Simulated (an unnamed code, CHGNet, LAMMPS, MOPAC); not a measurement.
**How well does each level of theory give the elastic constant C44 of rutile SnO₂?**

Reference value: 103 GPa (measured, temperature not stated, no zero-point or thermal correction; as tabulated in Oses et al. (2018), arXiv:1811.08464).

```
level (code)                                  value (GPa)  cell (Å³/atom)  difference (%)
--------------------------------------------  -----------  --------------  --------------
ionic model lewis1985b (shell model, LAMMPS)          105           12.30            +1.9
PM6 semi-empirical Hartree-Fock (MOPAC)               118           14.14           +14.6
CHGNet-r²SCAN                                        39.7           12.15             -61
LDA (unnamed code)                                         94.4           11.86            -8.3
PBE (unnamed code)                                         84.6           12.58           -17.9
```

Leaving aside ionic model lewis1985b (such potentials are often fitted to it): The reference's temperature isn't stated, so close values are not ranked against it. Off by more than 25 %, or 35 % on the side where a correction would as a rule narrow the miss (bounds picked here): CHGNet-r²SCAN (-61 %).

The reference isn't brought to a static lattice, while the calculations are for one, so the differences are not the levels' errors alone. A static lattice is as a rule stiffer than a warm one, by over a tenth in soft solids.  PM6 semi-empirical Hartree-Fock (MOPAC): the method was fitted mainly to molecules. PM6 semi-empirical Hartree-Fock (MOPAC): the run uses a supercell at the zone centre in place of a k mesh. Each level is taken at its own relaxed cell. The unnamed code's density-functional and Hartree–Fock values are scalar-relativistic unless marked +SOC, with PAW data made under PBE.

Empirical potentials (ionic model lewis1985b) are fitted to chosen data: where that held the value shown, agreement is built in, and what lay outside the fit can be far off. Machine-learned potentials (CHGNet-r²SCAN) are trained on DFT data: a solid inside that data is no test of them.

Differences are worked out from the printed values.

The unnamed code is a program for electronic structure.
